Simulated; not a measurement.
In PBEsol in a plane-wave PAW code, TaNO in the monoclinic phase (P2_1/c; Ta on 4e, N on 4e, O on 4e) relaxes to a = 4.953 Å, b = 5.023 Å, c = 5.172 Å, β = 99.8°. Its formation energy from the elements is -2.01 eV/atom, with no fitted shifts.

The Kohn–Sham gap is 1.87 eV (indirect). The screened hybrid HSE06 puts the gap at 3.11 eV. Gap from PBEsol with spin–orbit coupling: 1.86 eV. Electrons at the band edge weigh 0.57, 0.89, 1.1 mₑ (principal values).

An equation-of-state fit gives a bulk modulus of 274 GPa.

Measured, for comparison: gap (eV) 2.50 [optical gap; temperature not stated; as given in Shiyou Chen, Lin-Wang Wang, Applied Physics Letters (2011), arXiv:1110.5603] against 1.87 (1.86 with spin–orbit coupling); HSE06 3.11. The calculation is for a static lattice.

The first step of the workflow began from a Materials Project structure, measured or hypothetical; the Crystallography Open Database files this formula in space group No. 14, but the cells were not matched. Whether it is the stable phase at ambient conditions was not checked. Symmetry was held in the PBEsol relaxation; its stability against distortions is not shown here. No spin polarisation was allowed. The references are the lowest solids computed at this level, not always the standard phases (solids in place of the gases). Scalar-relativistic: spin–orbit coupling is off unless named, which matters more the heavier the elements.

Potentials: the later of the program's two PAW sets.
